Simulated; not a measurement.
Nb$_{3}$Sn (A15 (Cr3Si type)): measured values beside static-lattice DFT from the program (plane waves, PAW), each functional on its own relaxed cell.

Basis and source of the measured values:
- a, V: temperature not stated; as given in arXiv:2406.00817
- B₀: 0 K or low temperature; 4 K; as given in Z. W. Lu, Barry M. Klein, Physical Review Letters (1997), arXiv:cond-mat/9704251
- K_Hill, C44: room temperature; 300 K; as given in Z. W. Lu, Barry M. Klein, Physical Review Letters (1997), arXiv:cond-mat/9704251
- ΔH_f: room temperature; 298 K; as given in Amanda Wang, Ryan Kingsbury, Matthew McDermott et al., Scientific Reports (2021), doi:10.1038/s41598-021-94550-5

```tsv
quantity	measured	PBEsol
a (Å)	5.289	…
V (Å³/atom)	18.49	…
B₀ (GPa)	165	…
K_Hill (GPa)	160	…
C44 (GPa)	39.6	…
ΔH_f (eV/atom)	-0.16	…
```

Question: Some entries are withheld; supply them.

Answer: 
- a (Å), PBEsol: 5.259
- V (Å³/atom), PBEsol: 18.18
- B₀ (GPa), PBEsol: 176
- K_Hill (GPa), PBEsol: 176
- C44 (GPa), PBEsol: 33.6
- ΔH_f (eV/atom), PBEsol: -0.21

Where the basis is not the static lattice, differences also hold thermal and zero-point effects, which the calculations leave out.

The cell was relaxed under the symmetry of its start. Rows with no word on spin ran without spin polarisation. Spin–orbit coupling is left out wherever it is not named.

Potentials: the later of the program's two PAW sets.

The program is a plane-wave DFT code.

Formation energies count from the lowest solids of the elements computed at the same level, not from gases.
